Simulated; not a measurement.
# AlH3 (triplet): correlated methods under varied settings at distance Al1–H2 = 1.590 Å, part 2 of 2

Gaussian basis; the settings change from run to run.

### Step 7. CASSCF(6,7)/cc-pVDZ

in.yaml

```yaml
crystal:
  periodic: [false, false, false]
  atoms:
    - {symbol: Al, position_ang: [0.000000, 0.074413, -0.095633]}
    - {symbol: H, position_ang: [0.000000, -1.372409, -0.753982]}
    - {symbol: H, position_ang: [0.420650, -0.309773, 1.656991]}
    - {symbol: H, position_ang: [-0.420650, -0.309773, 1.656991]}
basis:
  gaussian: {orbitals: cc-pVDZ}
magnetization: {spin_polarized: false, initial_magnetization: 2}
hamiltonian: {pseudopotentials: {relativity: none}}
correlation: {active_space: {window: {electrons: 6, orbitals: 7}, states: [{multiplicity: 3, weights: [1, 1]}], root: 0}}
output: {forces: true}
```

Launch:

```
$ dft run in.yaml --threads 1 --pin off --events-out ev --progress --plain --max-ram 2393MiB
```

The log of the run:

```text
Functional definition: HF
  name "HF"
  cite "Fock, Z. Phys. 61, 126 (1930) doi:10.1007/BF01340294"
  parent pbe
  exchange = exact_x
  correlation = 0
613 factors; integrals over basis functions are off by at most 1.9e-7 eV
mean field evaluation 1: about -6626.0602 eV, gradient 8.4e0 eV
mean field evaluation 2: about -6626.0628 eV, gradient 8.4e0 eV
mean field evaluation 4: about -6626.9832 eV, gradient 7.0e-1 eV
mean field evaluation 8: about -6626.9956 eV, gradient 2.7e-3 eV
mean field -6626.99558857 eV, -243.5375959412 hartree, gradient 3.2e-6 eV, S^2 2.000000; 0 other end points of the search recorded, 0 dependent functions left out
reference -6626.99558857 eV, -243.5375959412 hartree; 9, 7 occupied and 24, 26 virtual orbitals, 613 factors
state -6627.96411716 eV, -243.5731887103 hartree
state -6624.97383072 eV, -243.4632977105 hartree
the calculation of the forces begins
Total energy: -6627.96411716 eV, -243.5731887103 hartree
Atom 0 at     0.000000     0.074413    -0.095633 Å, force     0.000000     0.288096    -0.515039 eV/Å
Atom 1 at     0.000000    -1.372409    -0.753982 Å, force    -0.000000    -0.200584    -0.166143 eV/Å
Atom 2 at     0.420650    -0.309773     1.656991 Å, force    -0.269953    -0.043756     0.340591 eV/Å
Atom 3 at    -0.420650    -0.309773     1.656991 Å, force     0.269953    -0.043756     0.340591 eV/Å
Dipole moment:     0.000000     0.083982     0.251400 e Å
```

It took 1.5 s on 1 thread of Arm Neoverse V1, shared host.

From the report: 1,225 determinants; active occupations (of the averaged states) 1.97, 1.97, 1.00, 0.51, 0.50, 0.03, 0.03.

### Step 8. BCCD(T) on UHF/cc-pVDZ

in.yaml

```yaml
crystal:
  periodic: [false, false, false]
  atoms:
    - {symbol: Al, position_ang: [0.000000, 0.074413, -0.095633]}
    - {symbol: H, position_ang: [0.000000, -1.372409, -0.753982]}
    - {symbol: H, position_ang: [0.420650, -0.309773, 1.656991]}
    - {symbol: H, position_ang: [-0.420650, -0.309773, 1.656991]}
basis:
  gaussian: {orbitals: cc-pVDZ}
magnetization: {spin_polarized: true, initial_magnetization: 2}
correlation: {method: bccd_t, electrons: outside_noble_gas}
```

Same command.

The log of the run:

```text
Functional definition: HF
  name "HF"
  cite "Fock, Z. Phys. 61, 126 (1930) doi:10.1007/BF01340294"
  parent pbe
  exchange = exact_x
  correlation = 0
310 factors; integrals over basis functions are off by at most 9.4e-4 eV
mean field evaluation 1: about -6626.0305 eV, gradient 7.2e0 eV
mean field evaluation 2: about -6626.0334 eV, gradient 7.2e0 eV
mean field evaluation 4: about -6626.9847 eV, gradient 9.1e-1 eV
mean field evaluation 8: about -6627.0230 eV, gradient 5.7e-3 eV
mean field evaluation 16: about -6627.0181 eV, gradient 2.2e-1 eV
mean field evaluation 32: about -6623.8297 eV, gradient 1.3e0 eV
mean field -6627.02295445 eV, -243.5386016187 hartree, gradient 9.4e-6 eV, S^2 2.003501; 1 other end points of the search recorded, 0 dependent functions left out
determinant -6627.02295445 eV, -243.5386016187 hartree, with singles and doubles -6629.50506185 eV, -243.6298173831 hartree
determinant -6623.93964296 eV, -243.4252920111 hartree, with singles and doubles -6626.40313527 eV, -243.5158236838 hartree
5 core orbitals not correlated: weight in the atoms' cores, before any rotation towards them, 1.000 or more for the frozen orbitals, at most 0.000 for the correlated occupied ones
reference -6627.02295445 eV, -243.5386016187 hartree; 4, 2 occupied and 24, 26 virtual orbitals, 310 factors
second order -1.87833276 eV of doubles, -0.00000000 eV of singles
cycle   1  -2.48154585 eV  change    5.6e-4 eV  update   2.9e-3
cycle   2  -2.48072524 eV  change    8.2e-4 eV  update   8.4e-4
cycle   3  -2.48059602 eV  change    1.3e-4 eV  update   4.3e-4
cycle   4  -2.48068197 eV  change   -8.6e-5 eV  update   1.9e-4
cycle   5  -2.48070682 eV  change   -2.5e-5 eV  update   6.0e-5
cycle   6  -2.48070941 eV  change   -2.6e-6 eV  update   2.0e-5
cycle   7  -2.48071530 eV  change   -5.9e-6 eV  update   7.9e-6
cycle   8  -2.48071756 eV  change   -2.3e-6 eV  update   3.0e-6
perturbative correction -0.04466190 eV, -0.0016412946 hartree
Total energy: -6629.54833391 eV, -243.6314076020 hartree
```

Run time: 0.69 s. Hardware: 1 thread of Arm Neoverse V1, shared host.

From the report: ⟨S²⟩ of the determinant 2.004 (pure triplet: 2.00); correlation -2.5254 eV; largest double amplitude 0.04.

### Step 9. CISD/6-31G

in.yaml: that of step 8 with these lines changed.

```diff
@@ -8,4 +8,6 @@
 basis:
-  gaussian: {orbitals: cc-pVDZ}
-magnetization: {spin_polarized: true, initial_magnetization: 2}
-correlation: {method: bccd_t, electrons: outside_noble_gas}
+  gaussian: {orbitals: 6-31G}
+magnetization: {spin_polarized: false, initial_magnetization: 2}
+correlation: {active_space: {ras: {orbitals: [7, 2, 10], electrons: 16, max_holes: 2, max_particles: 2}, fixed_orbitals: true}}
+scf: {lower_state_search: off}
+output: {forces: true}
```

Same command.

The log of the run:

```text
Functional definition: HF
  name "HF"
  cite "Fock, Z. Phys. 61, 126 (1930) doi:10.1007/BF01340294"
  parent pbe
  exchange = exact_x
  correlation = 0
these checks for a lower state are left out or cut short: starts, cluster_reference, orbital_swaps, neighbouring_geometries, increment
234 factors; integrals over basis functions are off by at most 9.3e-4 eV
mean field evaluation 1: about -6625.0508 eV, gradient 7.9e0 eV
mean field evaluation 2: about -6625.0541 eV, gradient 7.9e0 eV
mean field evaluation 4: about -6625.8459 eV, gradient 6.6e-1 eV
mean field evaluation 8: about -6625.8584 eV, gradient 1.6e-3 eV
mean field -6625.85843013 eV, -243.4958061392 hartree, gradient 1.3e-6 eV, S^2 2.000000; 0 other end points of the search recorded, 0 dependent functions left out
reference -6625.85843013 eV, -243.4958061392 hartree; 9, 7 occupied and 10, 12 virtual orbitals, 234 factors
state -6627.45693464 eV, -243.5545500965 hartree
the calculation of the forces begins
Total energy: -6627.45693464 eV, -243.5545500965 hartree
Atom 0 at     0.000000     0.074413    -0.095633 Å, force     0.000000     0.645943    -0.856826 eV/Å
Atom 1 at     0.000000    -1.372409    -0.753982 Å, force     0.000000    -0.389625    -0.128417 eV/Å
Atom 2 at     0.420650    -0.309773     1.656991 Å, force    -0.785727    -0.128159     0.492622 eV/Å
Atom 3 at    -0.420650    -0.309773     1.656991 Å, force     0.785727    -0.128159     0.492622 eV/Å
Dipole moment:     0.000000     0.098013     0.245865 e Å
Checks for a lower state left out: starts, cluster_reference, orbital_swaps, neighbouring_geometries, increment
```

Run time: 1.3 s. Hardware: 1 thread of Arm Neoverse V1, shared host.

From the report: 21,994 determinants.

### Step 10. HF/def2-SVP

in.yaml

```yaml
crystal:
  periodic: [false, false, false]
  atoms:
    - {symbol: Al, position_ang: [0.000000, 0.074413, -0.095633]}
    - {symbol: H, position_ang: [0.000000, -1.372409, -0.753982]}
    - {symbol: H, position_ang: [0.420650, -0.309773, 1.656991]}
    - {symbol: H, position_ang: [-0.420650, -0.309773, 1.656991]}
basis:
  gaussian: {orbitals: def2-SVP, point_charges: [{charge: 0.50, position_ang: [3.061, 0.777, 0.144]}]}
magnetization: {spin_polarized: true, initial_magnetization: 2}
hamiltonian: {xc: hf}
scf: {lower_state_search: off}
output: {forces: true, orbitals: {seedname: orbitals}}
```

Same command.

The log of the run:

```text
Functional definition: HF
  name "HF"
  cite "Fock, Z. Phys. 61, 126 (1930) doi:10.1007/BF01340294"
  parent pbe
  exchange = exact_x
  correlation = 0
these checks for a lower state are left out or cut short: stability, starts, cluster_reference, orbital_swaps, neighbouring_geometries, increment
315 factors; integrals over basis functions are off by at most 1.1e-3 eV
mean field evaluation 1: about -6624.1045 eV, gradient 7.3e0 eV
mean field evaluation 2: about -6624.1076 eV, gradient 7.3e0 eV
mean field evaluation 4: about -6625.0291 eV, gradient 9.2e-1 eV
mean field evaluation 8: about -6625.0700 eV, gradient 2.1e-4 eV
mean field -6625.06956935 eV, -243.4668160401 hartree, gradient 1.3e-6 eV, S^2 2.002900; 0 other end points of the search recorded, 0 dependent functions left out
the calculation of the forces begins
reference -6625.06956935 eV, -243.4668160401 hartree; 9, 7 occupied and 24, 26 virtual orbitals, 315 factors
Total energy: -6625.06956935 eV, -243.4668160401 hartree
Atom 0 at     0.000000     0.074413    -0.095633 Å, force     0.025191    -0.043708    -0.561307 eV/Å
Atom 1 at     0.000000    -1.372409    -0.753982 Å, force     0.133950     0.238588     0.103605 eV/Å
Atom 2 at     0.420650    -0.309773     1.656991 Å, force    -1.149211    -0.145390     0.298076 eV/Å
Atom 3 at    -0.420650    -0.309773     1.656991 Å, force     1.154189     0.028255     0.210472 eV/Å
Dipole moment:    -0.276650     0.072269     0.321385 e Å
Checks for a lower state left out: stability, starts, cluster_reference, orbital_swaps, neighbouring_geometries, increment
```

Run time: 0.15 s. Hardware: 1 thread of Arm Neoverse V1, shared host.

From the report: ⟨S²⟩ of the determinant 2.003 (pure triplet: 2.00).

### Step 11. All runs side by side

Where basis and cores are those of an earlier FCI/cc-pVDZ run (-6629.5644 eV), and the state is the same kind, the miss against it is given.

```
                                          level         correlated  functions  energy (eV)  from FCI (meV)    time
                          MRCISD+Q(2,4)/cc-pVDZ  outside noble gas         33   -6629.5830           -18.6   0.6 s
     NEVPT2(2,9)/6-31G (mean of several states)  outside noble gas         19   -6623.6999                  0.87 s
                       NEVPT4(SD)(6,4)/def2-SVP  outside noble gas         33   -6627.1720                  0.33 s
                             CASCI(2,5)/cc-pVDZ                            33   -6627.0165          2547.9  0.15 s
                         CCSD(T) on ROHF/STO-3G  outside noble gas         12   -6545.4578                  0.21 s
CASSCF(6,7)/cc-pVDZ (lowest root of an average)                            33   -6627.9641                   1.5 s
                         BCCD(T) on UHF/cc-pVDZ  outside noble gas         33   -6629.5483            16.1  0.69 s
                                     CISD/6-31G                all         19   -6627.4569                   1.3 s
            HF/def2-SVP (beside a point charge)                            33   -6625.0696                  0.15 s
```

### Step 12. Outcome

The summary covers parts 1 to 2.

| quantity | value |
| --- | --- |
| runs | 9 |
| quickest | CASCI(2,5)/cc-pVDZ, 0.15 s |
| slowest | CASSCF(6,7)/cc-pVDZ (lowest root of an average), 1.5 s |

In words: Total energies in different bases, with other cores or another treatment of relativity can't be set against each other. CASSCF(6,7)/cc-pVDZ (lowest root of an average) took 10 times as long as CASCI(2,5)/cc-pVDZ; the jobs differ in more than the method. Among the correlated runs with a miss given, it spans -19 to +16 meV. Hartree-Fock, CASSCF and CASCI lack dynamic correlation by design.
